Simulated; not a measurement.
# Data sheet: MgS (DFT)

MgS:
```
MgS
1.0
    0.00000     2.56472     2.56472
    2.56472     0.00000     2.56472
    2.56472     2.56472     0.00000
Mg S
1 1
Direct
  0.00000   0.00000   0.00000
  0.50000   0.50000   0.50000
```

Space group Fm-3m (No. 225), rock salt; conventional cell a = b = c = 5.129 Å, α = β = γ = 90.00°.

Method: LDA (plane waves, PAW). Geometry: relaxed at this level of theory. Other levels are named where they apply.

Cell and energy:

```json
{
  "volume_per_atom": "16.87 Å³",
  "density": "2.77 g/cm³",
  "Formation energy from the elements (no fitted shifts)": "-1.54 eV/atom"
}
```

Electronic structure:

```json
{
  "band_gap": "2.65 eV (indirect)",
  "valence_band_maximum": "at Γ",
  "conduction_band_minimum": "at X (3 equivalent valleys)",
  "smallest_direct_gap_on_the_standard_path": "3.82 eV",
  "electron_effective_mass": "0.29, 0.29, 0.53 mₑ (principal values)",
  "Hole effective mass, band 1 of 3 at the edge": "0.89 along [100], 8.6 along [110], 2.2 along [111] (mₑ)",
  "Hole effective mass, band 2 of 3 at the edge": "0.89 along [100], 0.89 along [110], 2.2 along [111] (mₑ)",
  "Hole effective mass, band 3 of 3 at the edge": "0.25 along [100], 0.20 along [110], 0.19 along [111] (mₑ)"
}
```

Mechanics:

```json
{
 "Bulk modulus (Birch–Murnaghan fit)": "83.1 GPa",
 "Pressure derivative B′": "4.1",
 "Elastic constants (relaxed ions, GPa)": "C11 = 164, C12 = 43.0, C44 = 56.9",
 "mechanical_stability": "stable (all eigenvalues of C positive)",
 "hill_bulk_and_shear_moduli": "83.2 and 58.2 GPa",
 "Young's modulus": "142 GPa",
 "Poisson's ratio": "0.22",
 "debye_temperature_from_the_elastic_constants": "588 K"
}
```

Dielectric response:

```json
{
 "Electronic dielectric constant ε∞ (DFPT)": "5.58",
 "Static dielectric constant ε0 (ions relaxed, cell fixed)": "14.4",
 "Born charges (a third of the trace)": "Mg +2.30, S -2.30 e"
}
```

Phonons:

```json
{
  "Highest zone-centre frequency (without LO–TO term)": "252 cm⁻¹",
  "zone_centre_stability": "no imaginary mode at Γ",
  "dynamical_stability_on_the_path": "stable (no imaginary branch)",
  "zero_point_energy": "42.8 meV/atom",
  "Vibrational entropy at 300 K": "25.0 J/(K·mol of atoms)"
}
```

Measured values beside these (the calculation is for a static lattice, so differences also hold thermal and zero-point effects unless the basis says static lattice):

```tsv
quantity	measured	LDA	basis and source
a (Å)	5.188	5.129	static lattice; 0 K; corrected for zero-point motion; as given in Tamar Goldzak, Xiao Wang, Hong-Zhou Ye et al., The Journal of Chemical Physics (2022), arXiv:2208.04865
B₀ (GPa)	81.0	83.1	static lattice; 0 K; corrected for zero-point motion; as given in Tamar Goldzak, Xiao Wang, Hong-Zhou Ye et al., The Journal of Chemical Physics (2022), arXiv:2208.04865
ω_TO (cm⁻¹)	240	252	temperature not stated; as given in Artem Chmeruk, Maribel Núñez-Valdez, Applied Physics A (2023), arXiv:2212.11645
ΔH_f (eV/atom)	-1.79	-1.54	room temperature; 298 K; as given in Yubo Zhang, Daniil A. Kitchaev, Julia Yang et al., npj Computational Materials (2018), doi:10.1038/s41524-018-0065-z
```

The LDA relaxation kept the symmetry of its start. The references are the lowest solids computed at this level, not always the standard phases.

Potentials: the earlier of the program's two PAW sets. The files were generated under PBE; for other functionals the program regenerates the frozen cores, and for LDA and PBEsol the local potential too.
